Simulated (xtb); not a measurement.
xtb input (GFN1-xTB):

```bash
xtb mol.xyz --gfn 1 --sp --chrg -1 --uhf 0
```
mol.xyz:
```
9

C      1.32387517    -0.33985083     0.00171701
C      0.13350059     0.54571857    -0.00149199
N     -1.30429584    -0.04547649    -0.00059978
H      1.36721107    -0.97230732     0.90415822
H      1.36821965    -0.97747849    -0.89702872
H      0.12900011     1.20414918    -0.88342468
H      0.12801455     1.20920228     0.87663992
H     -1.30375831    -0.68794311     0.79374403
H     -1.30287079    -0.69249357    -0.79124042
```

Output:

```
-----------------------------------------------------------
     |                   =====================                   |
     |                           x T B                           |
     |                   =====================                   |
     |                         S. Grimme                         |
     |          Mulliken Center for Theoretical Chemistry        |
     |                    University of Bonn                     |
      -----------------------------------------------------------

   xtb is free software: you can redistribute it and/or modify it under
   the terms of the GNU Lesser General Public License as published by
   the Free Software Foundation, either version 3 of the License, or
   (at your option) any later version.

   xtb is distributed in the hope that it will be useful,
   but WITHOUT ANY WARRANTY; without even the implied warranty of
   MERCHANTABILITY or FITNESS FOR A PARTICULAR PURPOSE.  See the
   GNU Lesser General Public License for more details.

   Cite this work as:
   * C. Bannwarth, E. Caldeweyher, S. Ehlert, A. Hansen, P. Pracht,
     J. Seibert, S. Spicher, S. Grimme, WIREs Comput. Mol. Sci., 2020, 11,
     e01493. DOI: 10.1002/wcms.1493

   for GFN2-xTB:
   * C. Bannwarth, S. Ehlert and S. Grimme., J. Chem. Theory Comput., 2019,
     15, 1652-1671. DOI: 10.1021/acs.jctc.8b01176
   for GFN1-xTB:
   * S. Grimme, C. Bannwarth, P. Shushkov, J. Chem. Theory Comput., 2017,
     13, 1989-2009. DOI: 10.1021/acs.jctc.7b00118
   for GFN0-xTB:
   * P. Pracht, E. Caldeweyher, S. Ehlert, S. Grimme, ChemRxiv, 2019, preprint.
     DOI: 10.26434/chemrxiv.8326202.v1
   for GFN-FF:
   * S. Spicher and S. Grimme, Angew. Chem. Int. Ed., 2020, 59, 15665-15673.
     DOI: 10.1002/anie.202004239

   for ALPB and GBSA implicit solvation:
   * S. Ehlert, M. Stahn, S. Spicher, S. Grimme, J. Chem. Theory Comput.,
     2021, 17, 4250-4261. DOI: 10.1021/acs.jctc.1c00471

   for ddCOSMO and CPCM-X implicit solvation:
   * M. Stahn, S. Ehlert, S. Grimme, J. Phys. Chem. A,
     2023, XX, XXXX-XXXX. DOI: 10.1021/acs.jpca.3c04382

   for DFT-D4:
   * E. Caldeweyher, C. Bannwarth and S. Grimme, J. Chem. Phys., 2017,
     147, 034112. DOI: 10.1063/1.4993215
   * E. Caldeweyher, S. Ehlert, A. Hansen, H. Neugebauer, S. Spicher,
     C. Bannwarth and S. Grimme, J. Chem. Phys., 2019, 150, 154122.
     DOI: 10.1063/1.5090222
   * E. Caldeweyher, J.-M. Mewes, S. Ehlert and S. Grimme, Phys. Chem. Chem. Phys.
     2020, 22, 8499-8512. DOI: 10.1039/D0CP00502A

   for sTDA-xTB:
   * S. Grimme and C. Bannwarth, J. Chem. Phys., 2016, 145, 054103.
     DOI: 10.1063/1.4959605

   in the mass-spec context:
   * V. Asgeirsson, C. Bauer and S. Grimme, Chem. Sci., 2017, 8, 4879.
[...]
        24                          0.7551250              20.5480
      -------------------------------------------------------------
                  HL-Gap            0.1787094 Eh            4.8629 eV
             Fermi-level            0.0154546 Eh            0.4205 eV

 SCC (total)                   0 d,  0 h,  0 min,  0.008 sec
 SCC setup                      ...        0 min,  0.000 sec (  1.938%)
 Dispersion                     ...        0 min,  0.000 sec (  0.851%)
 classical contributions        ...        0 min,  0.000 sec (  0.425%)
 integral evaluation            ...        0 min,  0.002 sec ( 23.398%)
 iterations                     ...        0 min,  0.003 sec ( 31.400%)
 molecular gradient             ...        0 min,  0.003 sec ( 38.853%)
 printout                       ...        0 min,  0.000 sec (  2.902%)

         :::::::::::::::::::::::::::::::::::::::::::::::::::::
         ::                     SUMMARY                     ::
         :::::::::::::::::::::::::::::::::::::::::::::::::::::
         :: total energy             -10.787330042263 Eh    ::
         :: gradient norm              0.021973227525 Eh/a0 ::
         :: HOMO-LUMO gap              4.862929457811 eV    ::
         ::.................................................::
         :: SCC energy               -10.901168197824 Eh    ::
         :: -> electrostatic           0.165732072144 Eh    ::
         :: repulsion energy           0.115816984314 Eh    ::
         :: dispersion energy         -0.001978828753 Eh    ::
         :: halogen bond corr.         0.000000000000 Eh    ::
         :: add. restraining           0.000000000000 Eh    ::
         :: total charge              -1.000000000000 e     ::
         :::::::::::::::::::::::::::::::::::::::::::::::::::::

           -------------------------------------------------
          |                Property Printout                |
           -------------------------------------------------

    * Orbital Energies and Occupations

         #    Occupation            Energy/Eh            Energy/eV
      -------------------------------------------------------------
         1        2.0000           -0.5190245             -14.1234
         2        2.0000           -0.3762650             -10.2387
         3        2.0000           -0.3284681              -8.9381
         4        2.0000           -0.3189668              -8.6795
         5        2.0000           -0.2677454              -7.2857
         6        2.0000           -0.2655570              -7.2262
         7        2.0000           -0.2350429              -6.3958
         8        2.0000           -0.2011636              -5.4739
         9        2.0000           -0.1872216              -5.0946
        10        2.0000           -0.0739001              -2.0109 (HOMO)
        11                          0.1048092               2.8520 (LUMO)
        12                          0.1276381               3.4732
        13                          0.1443705               3.9285
        14                          0.1815988               4.9416
        15                          0.1839148               5.0046
        16                          0.2274877               6.1903
Note: The following floating-point exceptions are signalling: IEEE_DENORMAL
normal termination of xtb
        17                          0.2288102               6.2262
        18                          0.4450594              12.1107
        19                          0.4570558              12.4371
        20                          0.4787453              13.0273
        21                          0.5939316              16.1617
       ...                                ...                  ...
        24                          0.7551250              20.5480
      -------------------------------------------------------------
                  HL-Gap            0.1787094 Eh            4.8629 eV
             Fermi-level            0.0154546 Eh            0.4205 eV

  Mulliken/CM5 charges         n(s)   n(p)   n(d)
     1C    -0.66094 -0.75910   1.110  3.551  0.000
     2C     0.15532  0.09061   1.001  2.844  0.000
     3N    -0.56964 -1.00116   1.515  4.055  0.000
     4H    -0.03942  0.01172   1.039  0.000  0.000
     5H    -0.03942  0.01172   1.039  0.000  0.000
     6H    -0.06455 -0.00200   1.065  0.000  0.000
     7H    -0.06455 -0.00200   1.065  0.000  0.000
     8H     0.14160  0.32510   0.858  0.000  0.000
     9H     0.14160  0.32510   0.858  0.000  0.000

Wiberg/Mayer (AO) data.
largest (>0.10) Wiberg bond orders for each atom

 ---------------------------------------------------------------------------
     #   Z sym  total        # sym  WBO       # sym  WBO       # sym  WBO
 ---------------------------------------------------------------------------
     1   6 C    3.248 --     2 C    1.098     4 H    0.995     5 H    0.995
     2   6 C    3.937 --     1 C    1.098     7 H    0.982     6 H    0.982
                             3 N    0.869
     3   7 N    2.923 --     9 H    0.981     8 H    0.981     2 C    0.869
     4   1 H    1.017 --     1 C    0.995
     5   1 H    1.017 --     1 C    0.995
     6   1 H    1.035 --     2 C    0.982
     7   1 H    1.035 --     2 C    0.982
     8   1 H    1.016 --     3 N    0.981
     9   1 H    1.016 --     3 N    0.981
 ---------------------------------------------------------------------------

Topologies differ in total number of bonds
Writing topology from bond orders to xtbtopo.mol

 dipole moment from electron density (au)
     X       Y       Z
  -1.5537  -0.5082   0.0006  total (Debye):    4.155

           -------------------------------------------------
          | TOTAL ENERGY              -10.787330042263 Eh   |
          | GRADIENT NORM               0.021973227525 Eh/α |
          | HOMO-LUMO GAP               4.862929457811 eV   |
           -------------------------------------------------

------------------------------------------------------------------------
------------------------------------------------------------------------
 total:
 SCF:
```
